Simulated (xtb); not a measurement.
xtb input (GFN2-xTB):

```bash
xtb mol.xyz --gfn 2 --ohess tight --chrg -1 --uhf 0
```
mol.xyz:
```
8

O      0.49731257     1.80243412    -0.06953976
C      0.09293843     0.65278563    -0.09209889
N      1.05626784    -0.36704721    -0.06842863
C     -1.29053082     0.17087895    -0.01800124
H      0.75751495    -1.36144219     0.09583000
H     -1.50410121    -0.52296770    -0.83024202
H     -1.55192777    -0.23822135     0.93436699
H      1.97157790    -0.15740604     0.06465560
```

Output:

```
           -------------------------------------------------
          |                Calculation Setup                |
           -------------------------------------------------

           -------------------------------------------------
          |                 G F N 2 - x T B                 |
           -------------------------------------------------

        Reference                      10.1021/acs.jctc.8b01176
      * Hamiltonian:
        H0-scaling (s, p, d)           1.850000    2.230000    2.230000
        zeta-weighting                 0.500000
      * Dispersion:
        s8                             2.700000
        a1                             0.520000
        a2                             5.000000
        s9                             5.000000
      * Repulsion:
        kExp                           1.500000    1.000000
        rExp                           1.000000
      * Coulomb:
        alpha                          2.000000
        third order                    shell-resolved
        anisotropic                    true
        a3                             3.000000
        a5                             4.000000
        cn-shift                       1.200000
        cn-exp                         4.000000
        max-rad                        5.000000

          ...................................................
          :                      SETUP                      :
          :.................................................:
          :  # basis functions                  20          :
          :  # atomic orbitals                  20          :
          :  # shells                           12          :
          :  # electrons                        24          :
          :  max. iterations                   250          :
          :  Hamiltonian                  GFN2-xTB          :
          :  restarted?                      false          :
          :  GBSA solvation                  false          :
          :  PC potential                    false          :
          :  electronic temp.          300.0000000     K    :
          :  accuracy                    1.0000000          :
          :  -> integral cutoff          0.2500000E+02      :
          :  -> integral neglect         0.1000000E-07      :
          :  -> SCF convergence          0.1000000E-05 Eh   :
          :  -> wf. convergence          0.1000000E-03 e    :
          :  Broyden damping             0.4000000          :
          :  net charge                         -1          :
          :  unpaired electrons                  0          :
          ...................................................

 iter      E             dE          RMSdq      gap      omega  full diag
   1    -13.4516618 -0.134517E+02  0.551E+00    4.12       0.0  T
   2    -13.5420265 -0.903647E-01  0.293E+00    1.51       1.0  T
   3    -13.5445583 -0.253173E-02  0.177E+00    1.46       1.0  T
   4    -13.5444663  0.919258E-04  0.410E-01    1.12       1.0  T
   5    -13.5454806 -0.101425E-02  0.138E-01    1.30       1.0  T
   6    -13.5455032 -0.226389E-04  0.687E-02    1.26       1.0  T
[...]
      molecular mass/u    :       58.0593429
   center of mass at/Å    :        0.1613271       0.4405563       0.0325356
  moments of inertia/u·Å² :        0.4634072E+02   0.4879560E+02   0.9433217E+02
rotational constants/cm⁻¹ :        0.3637758E+00   0.3454744E+00   0.1787050E+00

 * 5 selected distances

     #   Z          #   Z                                           value/Å
     2   6 C        4   6 C                                       1.3564752 (max)
     3   7 N        5   1 H                                       1.0150021 (min)
     4   6 C        6   1 H                                       1.0822837
     4   6 C        7   1 H                                       1.0789201
     3   7 N        8   1 H                                       1.0162299

 * 3 distinct bonds (by element types)

   Z      Z             #   av. dist./Å        max./Å        min./Å
   1 H    6 C           2     1.0806019     1.0822837     1.0789201
   6 C    6 C           1     1.3564752     1.3564752     1.3564752
   1 H    7 N           2     1.0156160     1.0162299     1.0150021

           -------------------------------------------------
Molecule has no symmetry elements
It seems to be the C1 point group
          |               Frequency Printout                |
           -------------------------------------------------
 projected vibrational frequencies (cm⁻¹)
eigval :       -0.00    -0.00    -0.00    -0.00     0.00     0.00
eigval :      218.03   429.51   473.05   505.00   600.17   634.90
eigval :      802.85   911.20  1004.29  1073.01  1259.59  1449.23
eigval :     1536.94  1730.78  3004.70  3059.75  3347.52  3394.82
 reduced masses (amu)
   1: 11.11   2: 10.49   3: 13.44   4: 14.43   5: 13.18   6: 11.03   7:  1.85   8:  8.78
   9:  5.74  10: 12.01  11:  4.49  12:  4.80  13: 10.39  14:  5.28  15:  6.22  16:  4.86
  17: 10.36  18:  4.20  19:  2.39  20: 11.97  21:  1.74  22:  1.82  23:  1.47  24:  2.11
 IR intensities (km·mol⁻¹)
   1:  0.09   2:  2.48   3: 10.90   4: 22.59   5: 20.06   6: 10.30   7: 29.67   8:  1.49
   9: 58.68  10:  2.96  11: 35.70  12: 12.57  13:234.29  14: 71.95  15:  9.33  16:  4.21
  17:239.70  18: 90.97  19: 20.84  20:552.35  21:170.50  22:178.48  23: 50.39  24: 50.49
 Raman intensities (Ä⁴*amu⁻¹)
   1:  0.00   2:  0.00   3:  0.00   4:  0.00   5:  0.00   6:  0.00   7:  0.00   8:  0.00
   9:  0.00  10:  0.00  11:  0.00  12:  0.00  13:  0.00  14:  0.00  15:  0.00  16:  0.00
  17:  0.00  18:  0.00  19:  0.00  20:  0.00  21:  0.00  22:  0.00  23:  0.00  24:  0.00
 output can be read by thermo (or use thermo option).
 writing <g98.out> molden fake output.
 recommended (thermochemical) frequency scaling factor: 1.0
           -------------------------------------------------
          |             Thermodynamic Functions             |
           -------------------------------------------------

c1  symmetry found (for desy threshold:  0.10E+00) used in thermo

          ...................................................
          :                      SETUP                      :
          :.................................................:
          :  # frequencies                          18      :
          :  # imaginary freq.                       0      :
          :  linear?                             false      :
          :  only rotor calc.                    false      :
          :  symmetry                               c1      :
          :  rotational number                       1      :
          :  scaling factor                  1.0000000      :
          :  rotor cutoff                   50.0000000 cm⁻¹ :
          :  imag. cutoff                  -20.0000000 cm⁻¹ :
          :.................................................:

    mode    ω/cm⁻¹     T·S(HO)/kcal·mol⁻¹    T·S(FR)/kcal·mol⁻¹   T·S(vib)
   ------------------------------------------------------------------------
       1    218.03    -0.58896 ( 99.72%)    -0.61994 (  0.28%)    -0.58904
   ------------------------------------------------------------------------

   temp. (K)  partition function   enthalpy   heat capacity  entropy
                                   cal/mol     cal/K/mol   cal/K/mol   J/K/mol
 298.15  VIB   2.51                 1129.700      9.921      5.615
         ROT  0.353E+05              888.752      2.981     23.790
         INT  0.884E+05             2018.452     12.902     29.405
         TR   0.428E+27             1481.254      4.968     38.080
         TOT                        3499.7062    17.8703    67.4851   282.3577

       T/K    H(0)-H(T)+PV         H(T)/Eh          T*S/Eh         G(T)/Eh
   ------------------------------------------------------------------------
    298.15    0.557714E-02    0.635231E-01    0.320644E-01    0.314588E-01
   ------------------------------------------------------------------------

         :::::::::::::::::::::::::::::::::::::::::::::::::::::
         ::                  THERMODYNAMIC                  ::
         :::::::::::::::::::::::::::::::::::::::::::::::::::::
         :: total free energy         -13.430040445718 Eh   ::
         ::.................................................::
         :: total energy              -13.461499219787 Eh   ::
         :: zero point energy           0.057945989394 Eh   ::
Note: The following floating-point exceptions are signalling: IEEE_UNDERFLOW_FLAG IEEE_DENORMAL
normal termination of xtb
         :: G(RRHO) w/o ZPVE           -0.026487215325 Eh   ::
         :: G(RRHO) contrib.            0.031458774068 Eh   ::
         :::::::::::::::::::::::::::::::::::::::::::::::::::::

optimized geometry written to: xtbopt.xyz

           -------------------------------------------------
          | TOTAL ENERGY              -13.461499219787 Eh   |
          | TOTAL ENTHALPY            -13.397976093624 Eh   |
          | TOTAL FREE ENERGY         -13.430040445718 Eh   |
          | GRADIENT NORM               0.000326620564 Eh/α |
          | HOMO-LUMO GAP               4.946076043466 eV   |
           -------------------------------------------------

------------------------------------------------------------------------
------------------------------------------------------------------------
 total:
 SCF:
 ANC optimizer:
 analytical hessian:
```
